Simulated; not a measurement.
**SiH₅ (doublet): trial inputs and their diagnosis at distance Si1–H5 along a hydrogen transfer = 1.381 Å**

1 input is run for SiH₅ (doublet) as typed; the log has to tell whether the result can be used and what must change.

Program: an electronic-structure code, Gaussian basis. Level of theory: the settings change from run to run. These are calculated values, not measurements.

11 further runs of the same task are left out: 1 for a mislabelled method, 8 that didn't finish, 2 set aside as unsound or not needed.

**1. The system**

The geometry derives from fragments relaxed apart (PBE0/def2-TZVP) and kept rigid, so it is no stationary point. A hydrogen atom is moved between rigid fragments.

6 atoms, charge 0, spin multiplicity 2.

Atoms are counted from 1 here; the program's logs count them from 0.

Bond lengths: Si1–H2 1.485 Å, Si1–H3 1.485 Å, Si1–H4 1.485 Å, Si1–H5 1.381 Å. Angles: H2–Si1–H3 109.5°, H2–Si1–H4 109.5°, H2–Si1–H5 109.5°, H3–Si1–H4 109.5°, H3–Si1–H5 109.5°, H4–Si1–H5 109.5°.

Geometry (Å):

```
Si   -0.0738    0.0000    0.0000
H    -0.5687    1.3997    0.0000
H    -0.5687   -0.6999    1.2122
H    -0.5687   -0.6999   -1.2122
H     1.3072    0.0000    0.0000
H     2.4562    0.0000    0.0000
```

**2. Attempt 1**

Input file in.yaml:

```yaml
crystal:
  periodic: [false, false, false]
  atoms:
    - {symbol: Si, position_ang: [-0.073831, 0.000000, 0.000000]}
    - {symbol: H, position_ang: [-0.568702, 1.399708, 0.000000]}
    - {symbol: H, position_ang: [-0.568702, -0.699854, 1.212183]}
    - {symbol: H, position_ang: [-0.568702, -0.699854, -1.212183]}
    - {symbol: H, position_ang: [1.307169, 0.000000, 0.000000]}
    - {symbol: H, position_ang: [2.456169, 0.000000, 0.000000]}
basis:
  gaussian: {orbitals: 6-31G}
magnetization: {spin_polarized: false, initial_magnetization: 1}
correlation: {method: ccsd_t, frozen_orbitals: {Si: 9}}
```

Run with:

```bash
$ dft run in.yaml --threads 1 --pin off --events-out ev --progress --plain --max-ram 2393MiB
```

Log:

```text
Functional definition: HF
  name "HF"
  cite "Fock, Z. Phys. 61, 126 (1930) doi:10.1007/BF01340294"
  parent pbe
  exchange = exact_x
  correlation = 0
Error: "frozen_orbitals" has no count for H
```

Wall time 0.06 s (1 thread of Arm Neoverse N1, shared host).

Diagnosis: The run was refused. The frozen-orbital counts are incomplete or too large. Fix: leave frozen_orbitals out, or give each element a count that its core has.

**3. How the runs ended**

| attempt | level | ended | cause | time |
| --- | --- | --- | --- | --- |
| 1 | CCSD(T) on ROHF/6-31G | refused | the frozen-orbital counts are incomplete or too large | 0.06 s |

1 refused.
